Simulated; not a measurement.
BiClO (P4/nmm): measured values beside static-lattice DFT from the program (plane waves, PAW), each functional on its own relaxed cell.

Basis and source of the measured values:
- gap: optical gap; temperature not stated; as given in Zhao Ran, Xinjiang Wang, Yuwei Li et al., npj Computational Materials (2018), arXiv:1808.07618
- ΔH_f: room temperature; 298 K; as given in CRC Handbook of Chemistry and Physics, Standard Thermodynamic Properties of Chemical Substances

| quantity | measured | LDA | r²SCAN |
|---|---|---|---|
| gap (eV) | 3.32 | 2.54 | 2.99 |
| ΔH_f (eV/atom) | -1.27 | -1.35 | -1.36 |

Where the basis is not the static lattice, differences also hold thermal and zero-point effects, which the calculations leave out.

Standing as an ambient phase not checked: BiClO, P4/nmm (Bi on 2c, Cl on 2c, O on 2a). Weakly bound layers, chains or molecules computed without a dispersion correction, so cells and soft constants are ill determined: BiClO, P4/nmm (Bi on 2c, Cl on 2c, O on 2a) with LDA; BiClO, P4/nmm (Bi on 2c, Cl on 2c, O on 2a) with r²SCAN. All cells were relaxed under the symmetry of their starts (and spin orders); stability against distortions was not tested throughout. Spin–orbit coupling is left out wherever it is not named.

Potentials: the later of the program's two PAW sets.

The program is a plane-wave DFT code.

Formation energies count from the lowest solids of the elements computed at the same level, not from gases.
